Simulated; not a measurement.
fcc Pt was calculated with LDA (PAW).

Run with plane-wave cutoff 520 eV, 28×28×28 k mesh, Fermi–Dirac smearing of 0.053 eV (width chosen automatically), scalar-relativistic PAW data made under PBE.

Computed at the level's own relaxed cell.

Elastic tensor (GPa, Voigt notation, ions relaxed):

```
  380.5   269.9   269.9     0.0     0.0     0.0
  269.9   380.5   269.9     0.0     0.0     0.0
  269.9   269.9   380.5     0.0     0.0     0.0
    0.0     0.0     0.0    80.2     0.0     0.0
    0.0     0.0     0.0     0.0    80.2     0.0
    0.0     0.0     0.0     0.0     0.0    80.2
```

Question: Work out the Voigt, Reuss and Hill averages of the bulk and shear moduli, Young's modulus and Poisson's ratio from the printed constants.

Answer: K_V = [C11 + C22 + C33 + 2(C12 + C13 + C23)]/9 = [1141.5 + 2 × 809.7]/9 = 306.8 GPa. G_V = [1141.5 − 809.7 + 3 × 240.6]/15 = 70.2 GPa. From the compliances S = C⁻¹, K_R = 306.8 and G_R = 68.0 GPa. Hill means: K = 306.8, G = 69.1 GPa. E = 9KG/(3K + G) = 193 GPa, ν = (3K − 2G)/(6K + 2G) = 0.40, K/G = 4.44.

Measured, for comparison: elastic constant C11 358 GPa, elastic constant C12 254 GPa, elastic constant C44 77.4 GPa (0 K, low-temperature values given for 0 K; zero-point effects included; as tabulated in Li et al. (2021), arXiv:2102.01972). Computed less measured: elastic constant C11 +6 %, elastic constant C12 +6 %, elastic constant C44 +3.6 %.

Spin–orbit coupling is not included.

Static lattice: no zero-point or thermal effects.
